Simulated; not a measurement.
# Al2 (triplet): the correlation ladder at distance Al1–Al2 = 2.719 Å, cc-pVDZ, part 2 of 2

Gaussian basis; cc-pVDZ, core rule «outside noble gas», up to 10 orbitals frozen. Earlier steps stand in the parts before.

## 8. CCSDT(Q) on UHF

The input, in.yaml:

```yaml
crystal:
  periodic: [false, false, false]
  atoms:
    - {symbol: Al, position_ang: [0.000000, 0.000000, 0.000000]}
    - {symbol: Al, position_ang: [0.000000, 0.000000, 2.719000]}
basis:
  gaussian: {orbitals: cc-pVDZ}
magnetization: {spin_polarized: true, initial_magnetization: 2}
correlation: {method: ccsdt_q, electrons: outside_noble_gas}
```

Started as:

```
$ dft run in.yaml --threads 1 --pin off --events-out ev --progress --plain --max-ram 2393MiB
```

Output:

```text
Functional definition: HF
  name "HF"
  cite "Fock, Z. Phys. 61, 126 (1930) doi:10.1007/BF01340294"
  parent pbe
  exchange = exact_x
  correlation = 0
657 factors; integrals over basis functions are off by at most 1.1e-7 eV
mean field evaluation 1: about -13163.4775 eV, gradient 2.9e0 eV
mean field evaluation 2: about -13163.5315 eV, gradient 3.0e0 eV
mean field evaluation 4: about -13163.7481 eV, gradient 4.4e-1 eV
mean field evaluation 8: about -13163.7648 eV, gradient 1.4e-1 eV
mean field evaluation 16: about -13163.7666 eV, gradient 3.6e-6 eV
mean field evaluation 32: about -13164.1729 eV, gradient 4.3e-5 eV
mean field evaluation 64: about -13163.7666 eV, gradient 1.5e-6 eV
mean field evaluation 96: about -13163.7665 eV, gradient 4.0e-2 eV
mean field evaluation 128: about -13164.1684 eV, gradient 1.1e-1 eV
mean field evaluation 160: about -13164.1671 eV, gradient 1.9e-1 eV
mean field evaluation 192: about -13164.1729 eV, gradient 1.1e-2 eV
mean field evaluation 224: about -13162.5257 eV, gradient 2.5e-1 eV
mean field evaluation 256: about -13161.8996 eV, gradient 8.0e-4 eV
mean field evaluation 288: about -13161.4541 eV, gradient 1.2e-2 eV
mean field evaluation 320: about -13161.0182 eV, gradient 6.3e-1 eV
mean field evaluation 352: about -13164.1729 eV, gradient 4.0e-3 eV
mean field evaluation 384: about -13162.5895 eV, gradient 3.5e-2 eV
mean field evaluation 416: about -13161.4229 eV, gradient 3.8e-1 eV
mean field evaluation 448: about -13161.7396 eV, gradient 7.5e-3 eV
mean field evaluation 480: about -13161.0584 eV, gradient 1.0e-1 eV
mean field evaluation 512: about -13160.4143 eV, gradient 4.9e-2 eV
mean field evaluation 544: about -13162.5888 eV, gradient 6.9e-2 eV
mean field evaluation 576: about -13161.4542 eV, gradient 1.6e-2 eV
mean field evaluation 608: about -13161.0586 eV, gradient 1.5e-2 eV
mean field -13164.17294121 eV, -483.7744325924 hartree, gradient 1.1e-6 eV, S^2 2.035047; 19 other end points of the search recorded, 0 dependent functions left out
determinant -13164.17294121 eV, -483.7744325924 hartree, with singles and doubles -13167.11370846 eV, -483.8825037957 hartree
determinant -13163.76656085 eV, -483.7594983896 hartree, with singles and doubles -13166.90035162 eV, -483.8746630765 hartree
determinant -13162.58972879 eV, -483.7162506091 hartree, with singles and doubles -13165.40866229 eV, -483.8198445046 hartree
determinant -13161.89957162 eV, -483.6908878010 hartree, with singles and doubles -13165.08888250 eV, -483.8080928141 hartree
determinant -13161.73958527 eV, -483.6850084113 hartree, with singles and doubles -13164.52432407 eV, -483.7873456746 hartree
determinant -13161.45416919 eV, -483.6745195637 hartree, with singles and doubles -13164.97808660 eV, -483.8040211401 hartree
determinant -13161.05880479 eV, -483.6599901898 hartree, with singles and doubles -13164.03497974 eV, -483.7693626021 hartree
determinant -13164.17294121 eV, -483.7744325924 hartree, with singles and doubles -13167.11332434 eV, -483.8824896796 hartree
determinant -13163.76656085 eV, -483.7594983896 hartree, with singles and doubles -13166.89973268 eV, -483.8746403307 hartree
10 core orbitals not correlated: weight in the atoms' cores, before any rotation towards them, 1.000 or more for the frozen orbitals, at most 0.000 for the correlated occupied ones
reference -13164.17294121 eV, -483.7744325924 hartree; 4, 2 occupied and 22, 24 virtual orbitals, 657 factors
second order -2.10882434 eV of doubles, -0.00000000 eV of singles
cycle   1  -2.64802180 eV  change   -5.4e-1 eV  update   9.5e-2
cycle   2  -3.04617724 eV  change   -4.0e-1 eV  update   4.9e-2
cycle   3  -3.08964705 eV  change   -4.3e-2 eV  update   1.6e-2
cycle   4  -3.10376827 eV  change   -1.4e-2 eV  update   7.6e-3
cycle   5  -3.10455976 eV  change   -7.9e-4 eV  update   2.7e-3
cycle   6  -3.10280257 eV  change    1.8e-3 eV  update   1.2e-3
cycle   7  -3.10335980 eV  change   -5.6e-4 eV  update   5.9e-4
cycle   8  -3.10381297 eV  change   -4.5e-4 eV  update   2.3e-4
cycle   9  -3.10362959 eV  change    1.8e-4 eV  update   1.1e-4
cycle  10  -3.10357214 eV  change    5.7e-5 eV  update   5.1e-5
cycle  11  -3.10359604 eV  change   -2.4e-5 eV  update   2.5e-5
cycle  12  -3.10360931 eV  change   -1.3e-5 eV  update   1.3e-5
cycle  13  -3.10361546 eV  change   -6.2e-6 eV  update   5.9e-6
cycle  14  -3.10360954 eV  change    5.9e-6 eV  update   3.1e-6
cycle  15  -3.10360807 eV  change    1.5e-6 eV  update   1.3e-6
cycle  16  -3.10360889 eV  change   -8.1e-7 eV  update   6.4e-7
cycle  17  -3.10360931 eV  change   -4.2e-7 eV  update   2.9e-7
perturbative correction -0.00688649 eV, -0.0002530737 hartree
Total energy: -13167.28343700 eV, -483.8887412044 hartree
```

It took 6.5 s on 1 thread of Arm Neoverse V1, shared host.

From the report: ⟨S²⟩ of the determinant 2.035 (pure triplet: 2.00); correlation -3.1105 eV; T1 0.024; largest double amplitude 0.13.

## 9. CISDTQ

The input, in.yaml:

```yaml
crystal:
  periodic: [false, false, false]
  atoms:
    - {symbol: Al, position_ang: [0.000000, 0.000000, 0.000000]}
    - {symbol: Al, position_ang: [0.000000, 0.000000, 2.719000]}
basis:
  gaussian: {orbitals: cc-pVDZ}
magnetization: {spin_polarized: false, initial_magnetization: 2}
correlation: {active_space: {ras: {orbitals: [2, 2, 22], electrons: 6, max_holes: 4, max_particles: 4}, fixed_orbitals: true}}
```

Launched as before.

Output:

```text
Functional definition: HF
  name "HF"
  cite "Fock, Z. Phys. 61, 126 (1930) doi:10.1007/BF01340294"
  parent pbe
  exchange = exact_x
  correlation = 0
364 factors; integrals over basis functions are off by at most 7.6e-4 eV
mean field evaluation 1: about -13163.4753 eV, gradient 2.4e0 eV
mean field evaluation 2: about -13163.5226 eV, gradient 2.5e0 eV
mean field evaluation 4: about -13163.6527 eV, gradient 2.4e-1 eV
mean field evaluation 8: about -13163.6565 eV, gradient 3.3e-6 eV
mean field evaluation 16: about -13163.6943 eV, gradient 3.0e-1 eV
mean field evaluation 32: about -13163.4753 eV, gradient 2.4e0 eV
mean field evaluation 64: about -13164.0324 eV, gradient 1.4e-6 eV
mean field evaluation 96: about -13163.8392 eV, gradient 1.0e0 eV
mean field -13164.03240638 eV, -483.7692680329 hartree, gradient 5.7e-7 eV, S^2 2.000000; 13 other end points of the search recorded, 0 dependent functions left out
reference -13164.03240638 eV, -483.7692680329 hartree; 14, 12 occupied and 22, 24 virtual orbitals, 364 factors
state -13167.27706162 eV, -483.8885069136 hartree
Total energy: -13167.27706162 eV, -483.8885069136 hartree
```

Run time: 5.5 s. Hardware: 1 thread of Arm Neoverse V1, shared host.

From the report: 192,916 determinants.

## 10. CASSCF and MRCISD+Q, 4 electrons in 4 orbitals

The input, in.yaml:

```yaml
crystal:
  periodic: [false, false, false]
  atoms:
    - {symbol: Al, position_ang: [0.000000, 0.000000, 0.000000]}
    - {symbol: Al, position_ang: [0.000000, 0.000000, 2.719000]}
basis:
  gaussian: {orbitals: cc-pVDZ}
magnetization: {spin_polarized: false, initial_magnetization: 2}
correlation: {method: fic_mrcisd_q, electrons: outside_noble_gas, active_space: {window: {electrons: 4, orbitals: 4}}}
```

The command is unchanged.

Output:

```text
Functional definition: HF
  name "HF"
  cite "Fock, Z. Phys. 61, 126 (1930) doi:10.1007/BF01340294"
  parent pbe
  exchange = exact_x
  correlation = 0
364 factors; integrals over basis functions are off by at most 7.6e-4 eV
mean field evaluation 1: about -13163.4753 eV, gradient 2.4e0 eV
mean field evaluation 2: about -13163.5226 eV, gradient 2.5e0 eV
mean field evaluation 4: about -13163.6527 eV, gradient 2.4e-1 eV
mean field evaluation 8: about -13163.6565 eV, gradient 3.3e-6 eV
mean field evaluation 16: about -13163.6943 eV, gradient 3.0e-1 eV
mean field evaluation 32: about -13163.4753 eV, gradient 2.4e0 eV
mean field evaluation 64: about -13164.0324 eV, gradient 1.4e-6 eV
mean field evaluation 96: about -13163.8392 eV, gradient 1.0e0 eV
mean field -13164.03240638 eV, -483.7692680329 hartree, gradient 5.7e-7 eV, S^2 2.000000; 13 other end points of the search recorded, 0 dependent functions left out
reference -13164.03240638 eV, -483.7692680329 hartree; 14, 12 occupied and 22, 24 virtual orbitals, 364 factors
state -13164.43608378 eV, -483.7841029035 hartree
contracted CI cycle   1: correlation 0.00000000 eV, 0.0000000000 hartree, residual 7.93e0 eV
contracted CI cycle   2: correlation -2.39791778 eV, -0.0881218531 hartree, residual 1.81e0 eV
contracted CI cycle   3: correlation -2.53453798 eV, -0.0931425528 hartree, residual 6.36e-1 eV
contracted CI cycle   4: correlation -2.55109641 eV, -0.0937510640 hartree, residual 2.46e-1 eV
contracted CI cycle   5: correlation -2.55349466 eV, -0.0938391979 hartree, residual 9.97e-2 eV
contracted CI cycle   6: correlation -2.55391107 eV, -0.0938545006 hartree, residual 4.33e-2 eV
contracted CI cycle   7: correlation -2.55399447 eV, -0.0938575656 hartree, residual 1.86e-2 eV
contracted CI cycle   8: correlation -2.55400901 eV, -0.0938581000 hartree, residual 7.06e-3 eV
contracted CI cycle   9: correlation -2.55401118 eV, -0.0938581798 hartree, residual 2.52e-3 eV
contracted CI cycle  10: correlation -2.55401145 eV, -0.0938581896 hartree, residual 9.08e-4 eV
state -13164.43608378 eV, -483.7841029035 hartree; corrected -13167.30289045 eV, -483.8894561056 hartree
Total energy: -13167.30289045 eV, -483.8894561056 hartree
```

Wall time 3.6 s (1 thread of Arm Neoverse V1, shared host).

From the report: 16 determinants; active occupations 1.94, 1.02, 0.98, 0.06.

## 11. CASSCF and NEVPT2, 4 electrons in 4 orbitals

Changes to in.yaml since step 10:

```diff
@@ -8,2 +8,2 @@
 magnetization: {spin_polarized: false, initial_magnetization: 2}
-correlation: {method: fic_mrcisd_q, electrons: outside_noble_gas, active_space: {window: {electrons: 4, orbitals: 4}}}
+correlation: {method: sc_nevpt2, electrons: outside_noble_gas, active_space: {window: {electrons: 4, orbitals: 4}}}
```

Launched as before.

Output:

```text
Functional definition: HF
  name "HF"
  cite "Fock, Z. Phys. 61, 126 (1930) doi:10.1007/BF01340294"
  parent pbe
  exchange = exact_x
  correlation = 0
364 factors; integrals over basis functions are off by at most 7.6e-4 eV
mean field evaluation 1: about -13163.4753 eV, gradient 2.4e0 eV
mean field evaluation 2: about -13163.5226 eV, gradient 2.5e0 eV
mean field evaluation 4: about -13163.6527 eV, gradient 2.4e-1 eV
mean field evaluation 8: about -13163.6565 eV, gradient 3.3e-6 eV
mean field evaluation 16: about -13163.6943 eV, gradient 3.0e-1 eV
mean field evaluation 32: about -13163.4753 eV, gradient 2.4e0 eV
mean field evaluation 64: about -13164.0324 eV, gradient 1.4e-6 eV
mean field evaluation 96: about -13163.8392 eV, gradient 1.0e0 eV
mean field -13164.03240638 eV, -483.7692680329 hartree, gradient 5.7e-7 eV, S^2 2.000000; 13 other end points of the search recorded, 0 dependent functions left out
reference -13164.03240638 eV, -483.7692680329 hartree; 14, 12 occupied and 22, 24 virtual orbitals, 364 factors
state -13164.43608378 eV, -483.7841029035 hartree
state -13164.43608378 eV, -483.7841029035 hartree; corrected -13166.33607655 eV, -483.8539263501 hartree
Total energy: -13166.33607655 eV, -483.8539263501 hartree
```

Run time: 3.3 s. Hardware: 1 thread of Arm Neoverse V1, shared host.

From the report: 16 determinants; active occupations 1.94, 1.02, 0.98, 0.06.

## 12. CASSCF and MRCISD+Q, 6 electrons in 8 orbitals

The input, in.yaml:

```yaml
crystal:
  periodic: [false, false, false]
  atoms:
    - {symbol: Al, position_ang: [0.000000, 0.000000, 0.000000]}
    - {symbol: Al, position_ang: [0.000000, 0.000000, 2.719000]}
basis:
  gaussian: {orbitals: cc-pVDZ}
magnetization: {spin_polarized: false, initial_magnetization: 2}
correlation: {method: fic_mrcisd_q, electrons: outside_noble_gas, active_space: {window: {electrons: 6, orbitals: 8}, shells: [{species: Al, l: s, shell: 3}, {species: Al, l: p, shell: 3}]}}
```

Launched as before.

Output:

```text
Functional definition: HF
  name "HF"
  cite "Fock, Z. Phys. 61, 126 (1930) doi:10.1007/BF01340294"
  parent pbe
  exchange = exact_x
  correlation = 0
657 factors; integrals over basis functions are off by at most 1.1e-7 eV
mean field evaluation 1: about -13163.4752 eV, gradient 2.4e0 eV
mean field evaluation 2: about -13163.5226 eV, gradient 2.5e0 eV
mean field evaluation 4: about -13163.6528 eV, gradient 2.4e-1 eV
mean field evaluation 8: about -13163.6565 eV, gradient 3.3e-6 eV
mean field evaluation 16: about -13163.6943 eV, gradient 3.0e-1 eV
mean field evaluation 32: about -13163.4752 eV, gradient 2.4e0 eV
mean field evaluation 64: about -13164.0324 eV, gradient 1.4e-6 eV
mean field evaluation 96: about -13163.8398 eV, gradient 1.0e0 eV
mean field -13164.03241993 eV, -483.7692685306 hartree, gradient 5.4e-7 eV, S^2 2.000000; 13 other end points of the search recorded, 0 dependent functions left out
reference -13164.03241993 eV, -483.7692685306 hartree; 14, 12 occupied and 22, 24 virtual orbitals, 657 factors
state -13165.56894806 eV, -483.8257348982 hartree
contracted CI cycle   1: correlation 0.00000000 eV, 0.0000000000 hartree, residual 6.47e0 eV
contracted CI cycle   2: correlation -1.54717884 eV, -0.0568577735 hartree, residual 1.61e0 eV
contracted CI cycle   3: correlation -1.62489514 eV, -0.0597137951 hartree, residual 3.42e-1 eV
contracted CI cycle   4: correlation -1.62851598 eV, -0.0598468584 hartree, residual 7.99e-2 eV
contracted CI cycle   5: correlation -1.62872968 eV, -0.0598547118 hartree, residual 2.12e-2 eV
contracted CI cycle   6: correlation -1.62874408 eV, -0.0598552410 hartree, residual 5.24e-3 eV
contracted CI cycle   7: correlation -1.62874491 eV, -0.0598552716 hartree, residual 1.27e-3 eV
contracted CI cycle   8: correlation -1.62874496 eV, -0.0598552734 hartree, residual 3.31e-4 eV
state -13165.56894806 eV, -483.8257348982 hartree; corrected -13167.30929567 eV, -483.8896914932 hartree
Total energy: -13167.30929567 eV, -483.8896914932 hartree
Checks for a lower state left out: starts, orbital_swaps
```

It took 2.9 s on 1 thread of Arm Neoverse V1, shared host.

From the report: 392 determinants; active occupations 1.95, 1.88, 1.00, 0.98, 0.05, 0.05, 0.05, 0.03.

## 13. CASSCF and NEVPT2, 6 electrons in 8 orbitals

The input, in.yaml:

```yaml
crystal:
  periodic: [false, false, false]
  atoms:
    - {symbol: Al, position_ang: [0.000000, 0.000000, 0.000000]}
    - {symbol: Al, position_ang: [0.000000, 0.000000, 2.719000]}
basis:
  gaussian: {orbitals: cc-pVDZ}
magnetization: {spin_polarized: false, initial_magnetization: 2}
correlation: {method: sc_nevpt2, electrons: outside_noble_gas, active_space: {window: {electrons: 6, orbitals: 8}, shells: [{species: Al, l: s, shell: 3}, {species: Al, l: p, shell: 3}]}}
```

Launched as before.

Output:

```text
Functional definition: HF
  name "HF"
  cite "Fock, Z. Phys. 61, 126 (1930) doi:10.1007/BF01340294"
  parent pbe
  exchange = exact_x
  correlation = 0
657 factors; integrals over basis functions are off by at most 1.1e-7 eV
mean field evaluation 1: about -13163.4752 eV, gradient 2.4e0 eV
mean field evaluation 2: about -13163.5226 eV, gradient 2.5e0 eV
mean field evaluation 4: about -13163.6528 eV, gradient 2.4e-1 eV
mean field evaluation 8: about -13163.6565 eV, gradient 3.3e-6 eV
mean field evaluation 16: about -13163.6943 eV, gradient 3.0e-1 eV
mean field evaluation 32: about -13163.4752 eV, gradient 2.4e0 eV
mean field evaluation 64: about -13164.0324 eV, gradient 1.4e-6 eV
mean field evaluation 96: about -13163.8398 eV, gradient 1.0e0 eV
mean field -13164.03241993 eV, -483.7692685306 hartree, gradient 5.4e-7 eV, S^2 2.000000; 13 other end points of the search recorded, 0 dependent functions left out
reference -13164.03241993 eV, -483.7692685306 hartree; 14, 12 occupied and 22, 24 virtual orbitals, 657 factors
state -13165.56894806 eV, -483.8257348982 hartree
state -13165.56894806 eV, -483.8257348982 hartree; corrected -13166.81078978 eV, -483.8713717394 hartree
Total energy: -13166.81078978 eV, -483.8713717394 hartree
Checks for a lower state left out: starts, orbital_swaps
```

Run time: 2 s. Hardware: 1 thread of Arm Neoverse V1, shared host.

From the report: 392 determinants; active occupations 1.95, 1.88, 1.00, 0.98, 0.05, 0.05, 0.05, 0.03.

## 14. Full CI

The input, in.yaml:

```yaml
crystal:
  periodic: [false, false, false]
  atoms:
    - {symbol: Al, position_ang: [0.000000, 0.000000, 0.000000]}
    - {symbol: Al, position_ang: [0.000000, 0.000000, 2.719000]}
basis:
  gaussian: {orbitals: cc-pVDZ}
magnetization: {spin_polarized: false, initial_magnetization: 2}
correlation: {method: fci, electrons: outside_noble_gas}
```

Launched as before.

Output:

```text
Functional definition: HF
  name "HF"
  cite "Fock, Z. Phys. 61, 126 (1930) doi:10.1007/BF01340294"
  parent pbe
  exchange = exact_x
  correlation = 0
657 factors; integrals over basis functions are off by at most 1.1e-7 eV
mean field evaluation 1: about -13163.4752 eV, gradient 2.4e0 eV
mean field evaluation 2: about -13163.5226 eV, gradient 2.5e0 eV
mean field evaluation 4: about -13163.6528 eV, gradient 2.4e-1 eV
mean field evaluation 8: about -13163.6565 eV, gradient 3.3e-6 eV
mean field evaluation 16: about -13163.6943 eV, gradient 3.0e-1 eV
mean field evaluation 32: about -13163.4752 eV, gradient 2.4e0 eV
mean field evaluation 64: about -13164.0324 eV, gradient 1.4e-6 eV
mean field evaluation 96: about -13163.8398 eV, gradient 1.0e0 eV
mean field -13164.03241993 eV, -483.7692685306 hartree, gradient 5.4e-7 eV, S^2 2.000000; 13 other end points of the search recorded, 0 dependent functions left out
mean field evaluation 128: about -13163.5315 eV, gradient 3.0e0 eV
mean field evaluation 160: about -13164.1132 eV, gradient 6.6e-1 eV
mean field evaluation 192: about -13164.1728 eV, gradient 3.0e-2 eV
mean field evaluation 224: about -13164.1697 eV, gradient 3.8e-1 eV
determinant -13164.03241993 eV, -483.7692685306 hartree, with singles and doubles -13167.10648818 eV, -483.8822384553 hartree
determinant -13163.65649153 eV, -483.7554534167 hartree, with singles and doubles -13166.89104378 eV, -483.8743210197 hartree
determinant -13164.03241993 eV, -483.7692685306 hartree, with singles and doubles -13167.10607666 eV, -483.8822233322 hartree
determinant -13163.65649153 eV, -483.7554534167 hartree, with singles and doubles -13166.89074545 eV, -483.8743100561 hartree
10 core orbitals not correlated: weight in the atoms' cores, before any rotation towards them, 1.000 or more for the frozen orbitals, at most 0.000 for the correlated occupied ones
reference -13164.03241993 eV, -483.7692685306 hartree; 4, 2 occupied and 22, 24 virtual orbitals, 657 factors
state -13167.28500036 eV, -483.8887986569 hartree
Total energy: -13167.28500036 eV, -483.8887986569 hartree
```

Wall time 14 s (1 thread of Arm Neoverse V1, shared host).

From the report: 844,928 determinants, symmetry B2u.

## 15. Natural occupations

Natural occupations of the FCI state about the gap (report; correlated orbitals 1 to 10): 1.910, 1.855, 0.982, 0.961, 0.063, 0.054, 0.043, 0.039, 0.015, 0.014. The count of effectively unpaired electrons, Σ n²(2 − n)², is 2.14; a single determinant of this spin has 2.

## 16. Misses and costs

The yardstick is full CI for this spin, exact in this basis with these frozen cores. Rows without a time come out of other runs: HF, MP2 and CCSD of CCSD(T), CCSDT of CCSDT(Q), CASSCF and MRCISD of the multireference runs.

Differences are taken before rounding.

| method | energy from the lowest ROHF (meV) | from FCI (meV) | time |
| --- | --- | --- | --- |
| ROHF | 0.0 | +3252.6 |  |
| UHF | -140.5 | +3112.1 |  |
| RMP2 | -2276.4 | +976.2 |  |
| UMP2 | -2249.3 | +1003.3 |  |
| CISD | -2927.1 | +325.5 | 1.6 s |
| RCCSD | -3073.7 | +178.9 |  |
| UCCSD | -3080.9 | +171.7 |  |
| RCCSD(T) | -3201.1 | +51.5 | 2.6 s |
| UCCSD(T) | -3201.1 | +51.5 | 2.9 s |
| BCCD(T) | -3200.8 | +51.8 | 2.8 s |
| RCCSDT | -3243.6 | +9.0 |  |
| UCCSDT | -3244.1 | +8.4 |  |
| CISDTQ | -3244.7 | +7.9 | 5.5 s |
| RCCSDT(Q) | -3250.6 | +1.9 | 6.5 s |
| UCCSDT(Q) | -3251.0 | +1.6 | 6.5 s |
| CASSCF pair | -403.7 | +2848.9 |  |
| NEVPT2 pair | -2303.7 | +948.9 | 3.3 s |
| MRCISD pair | -2957.7 | +294.9 |  |
| MRCISD+Q pair | -3270.5 | -17.9 | 3.6 s |
| CASSCF valence | -1536.5 | +1716.1 |  |
| NEVPT2 valence | -2778.4 | +474.2 | 2 s |
| MRCISD valence | -3165.3 | +87.3 |  |
| MRCISD+Q valence | -3276.9 | -24.3 | 2.9 s |
| FCI | -3252.6 | 0 | 14 s |

Among the levels timed on like hardware and quicker than the yardstick, those that no quicker one beats, quickest first: CISD (1.6 s, +325.5 meV); RCCSD(T) (2.6 s, +51.5 meV); MRCISD+Q valence (2.9 s, -24.3 meV); MRCISD+Q pair (3.6 s, -17.9 meV); CISDTQ (5.5 s, +7.9 meV); UCCSDT(Q) (6.5 s, +1.6 meV).

## 17. Outcome

What follows sums up all 2 parts.

| quantity | value |
| --- | --- |
| FCI from the ROHF energy | -3.2526 eV |
| RMP2 from FCI | +976.2 meV |
| UMP2 from FCI | +1003.3 meV |
| RCCSD from FCI | +178.9 meV |
| RCCSD(T) from FCI | +51.5 meV |
| UCCSD(T) from FCI | +51.5 meV |
| RCCSDT(Q) from FCI | +1.9 meV |
| UCCSDT(Q) from FCI | +1.6 meV |
| NEVPT2 pair from FCI | +948.9 meV |
| MRCISD+Q pair from FCI | -17.9 meV |
| NEVPT2 valence from FCI | +474.2 meV |
| levels within 1 kcal/mol (43 meV) | RCCSDT, UCCSDT, CISDTQ, RCCSDT(Q), UCCSDT(Q), MRCISD+Q pair, MRCISD+Q valence |
| T1 diagnostic | 0.028 |
| effectively unpaired electrons | 2.14 |

What this shows: RCCSD(T) misses by +51.5 meV, 1.6 % of the correlation energy. One determinant dominates. Of the multireference levels listed MRCISD+Q pair comes nearest in total energy (-17.9 meV), which doesn't show that its space is the better one. These misses are within one basis, not against nature; the frozen cores of restricted and unrestricted runs differ, which can shift their rows.

Levels on UHF freeze UHF's core orbitals, full CI those of ROHF, so the U rows can settle a little off it for that reason alone.

With open shells the CI space here admits some triples and quadruples, so it is larger than plain CISD.

UCCSDT(Q) reaches 1.6 meV from the reference in 6.5 s, where FCI took 14 s; the quickest level in the cost chart, CISD, takes 1.6 s and misses by 325.5 meV.
